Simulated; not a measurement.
Property card for Pb

Pb:
Space group Fm-3m (No. 225); a = b = c = 4.9956 Å, α = β = γ = 90.00°

```tsv
atom	site	symmetry	x	y	z
Pb	4a	m-3m	0.0000	0.0000	0.0000
```
(The calculation used a cell of 1 atom; values per cell refer to that cell.)

Space group Fm-3m (No. 225), fcc (Cu type); conventional cell a = 4.9956 Å, b = 4.9956 Å, c = 4.9956 Å, α = 90.00°, β = 90.00°, γ = 90.00°.

Method: plane-wave PAW r²SCAN. Geometry: relaxed at this level of theory. Other levels are named where they apply.

Cell and energy:

| Item | Result |
|---|---|
| Volume per atom | 31.17 Å³ |
| Density | 11.04 g/cm³ |

Electronic structure:

| Item | Result |
|---|---|
| Electronic character | metallic (no gap) |
| Density of states at the Fermi level | 0.50 states/eV per atom (mean over ±0.08 eV) |
| Gap with spin–orbit coupling | none (metallic) |

Mechanics:

| Property | Result |
|---|---|
| Bulk modulus (Birch–Murnaghan fit) | 440 kbar |
| Pressure derivative B′ | 5.0 |
| Elastic constants (relaxed ions, GPa) | C11 = 50.4, C12 = 40.8, C44 = 16.0 |
| Mechanical stability | stable (all eigenvalues of C positive) |
| Hill bulk and shear moduli | 44.0 and 9.9 GPa |
| Young's modulus | 27.5 GPa |
| Poisson's ratio | 0.40 |
| Debye temperature from the elastic constants | 101 K |

Measured values beside these (the calculation is for a static lattice, so differences also hold thermal and zero-point effects unless the basis says static lattice):

| quantity | measured | r²SCAN | basis and source |
|---|---|---|---|
| a (Å) | 4.902 | 4.996 | static lattice; 0 K; as given in Gábor I. Csonka, John P. Perdew, Adrienn Ruzsinszky et al., Physical Review B (2009), arXiv:0903.4037 |
| B₀ (GPa) | 47.0 | 44.0 | static lattice; 0 K; corrected for temperature and zero-point phonon effects; as given in H. Levämäki, M. P. J. Punkkinen, K. Kokko et al., Physical Review B (2014), arXiv:1402.3671 |
| C11 (GPa) | 50.0 | 50.4 | temperature not stated; as given in Tobias Brink, Lena Langenohl, Hanna Bishara et al., Physical review. B. (2023), arXiv:2211.14170 |
| C12 (GPa) | 42.0 | 40.8 | temperature not stated; as given in Tobias Brink, Lena Langenohl, Hanna Bishara et al., Physical review. B. (2023), arXiv:2211.14170 |
| C44 (GPa) | 15.0 | 16.0 | temperature not stated; as given in Tobias Brink, Lena Langenohl, Hanna Bishara et al., Physical review. B. (2023), arXiv:2211.14170 |

The r²SCAN relaxation kept the symmetry of its start. As this level gives no gap, shear constants depend on the k-mesh and smearing (Fermi–Dirac, 0.1 eV here). Spin–orbit coupling is left out wherever it is not named.

Potentials: the later of the program's two PAW sets.
